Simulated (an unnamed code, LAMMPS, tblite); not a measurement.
How well does each level of theory give the lattice parameter a of wurtzite CdS?

Reference value: 4.136 Å (measured, temperature not stated, not corrected to a static lattice; as tabulated in Biswas et al. (2022), arXiv:2106.08875).

**Question.** Put these levels in order of the lattice parameter a that they give for wurtzite CdS, smallest first: GFN1-xTB (tblite), PBE-D3(BJ) (unnamed code), ionic model grunwald2012 (rigid ions, LAMMPS).

**Answer.** PBE-D3(BJ) (4.143 Å), ionic model grunwald2012 (4.161 Å), GFN1-xTB (4.264 Å)

Differences against the reference: ionic model grunwald2012 +0.60 %, GFN1-xTB +3.09 %, PBE-D3(BJ) +0.17 %.

The reference has no zero-point or thermal correction, while the calculations are for a static lattice, so the differences are not the levels' errors alone. A static lattice is as a rule a little smaller than the measured one.  GFN1-xTB: the method was fitted mainly to molecules. GFN1-xTB: this level closes the gap of the solid. GFN1-xTB: the run uses a supercell at the zone centre in place of a k mesh. The unnamed code's density-functional and Hartree–Fock values are scalar-relativistic unless marked +SOC, with PAW data made under PBE.

Empirical potentials (ionic model grunwald2012) are fitted to chosen data, which need not cover the solid at hand: agreement can be built in, and what lay outside the fit can be far off.

Differences are worked out from the printed values.
